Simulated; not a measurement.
Data sheet: KF (DFT)

KF:
```
KF
1.0
    0.00000     2.68512     2.68512
    2.68512     0.00000     2.68512
    2.68512     2.68512     0.00000
K F
1 1
Direct
  0.00000   0.00000   0.00000
  0.50000   0.50000   0.50000
```

Space group Fm-3m (No. 225), rock salt; conventional cell a = b = c = 5.370 Å, α = β = γ = 90.00°.

Method: the unnamed program at the HSE06 level (PAW). Geometry: relaxed at this level of theory. Other levels are named where they apply.

Cell and energy:

```yaml
volume_per_atom: 19.36 Å³
density: 2.49 g/cm³
```

Electronic structure:

```yaml
band_gap: 8.10 eV (direct)
valence_band_maximum: at Γ
conduction_band_minimum: at Γ
```

Mechanics:

```yaml
Bulk modulus (Birch–Murnaghan fit): 31.6 GPa
Pressure derivative B′: 4.9
```

Charges:

```yaml
bader_charges: K +0.88, F -0.88 e
```

Measured values beside these (the calculation is for a static lattice, so differences also hold thermal and zero-point effects unless the basis says static lattice):

```tsv
quantity	measured	HSE06	basis and source
gap (eV)	10.90	8.10	temperature not stated; as given in David Koller, Peter Blaha, Fabien Tran, Journal of Physics Condensed Matter (2013), arXiv:1304.4470
a (Å)	5.311	5.370	0 K or low temperature; as given in Klaus Doll, Hermann Stoll, Physical review. B, Condensed matter (1997), arXiv:cond-mat/9707218
B₀ (GPa)	34.2	31.6	0 K or low temperature; 4 K; as given in Klaus Doll, Hermann Stoll, Physical review. B, Condensed matter (1997), arXiv:cond-mat/9707218
```

The cell was relaxed with HSE06 under the symmetry of its start. The hybrid was solved on a coarse mesh, the path and, where they were found, the r²SCAN edge points; its band edges are the extreme levels among these.

Potentials: the earlier of the program's two PAW sets. The files were generated under PBE; for other functionals the program regenerates the frozen cores, and for LDA and PBEsol the local potential too.
